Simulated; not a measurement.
Lattice thermal conductivity (direction average) of BaO (rock salt, Fm-3m) from the linearised phonon Boltzmann equation (three-phonon plus isotope scattering) with the coherences between modes added, which grow with temperature and so flatten the fall of κ, DFT at the PBEsol level; third-order constants from a 54-atom supercell out to 5.8 Å, harmonic mesh 6×6×6, k mesh 6×6×6, scattering mesh 15×15×15.

```tsv
T (K)	κ (W/m/K)
200	3.60
250	2.98
300	2.57
400	2.03
500	1.71
600	1.50
800	1.23
1000	?
```

Task: Fit a power law y = A x^b to κ (y) against T (x) over the rows shown, predict the withheld row, and say how far to trust it.

Result: With u = ln x and v = ln y, the means are 5.973 and 0.7391, Σ(u−ū)(v−v̄) = -1.150 and Σ(u−ū)² = 1.476, so the slope is -0.779 and the intercept 5.390. The largest residual of the fit is 0.059. At x = 1000 it predicts 1.01; the computed value is 1.08, so the extrapolation misses by -0.07 (-6.4 %). The form of the fit is imposed, not derived, and one withheld row is a single test of it.

Computed at 300 K against measurement: lattice thermal conductivity 2.6 computed, 2.3 measured W/(m K) (+12 %; Cormac Toher, Corey Oses, Jose J. Plata et al., Physical Review Materials (2017), arXiv:1611.05714).  

Four-phonon, boundary and defect scattering are left out; adding them would lower the computed value.

Whether this phase is the stable one at each condition was not tested.
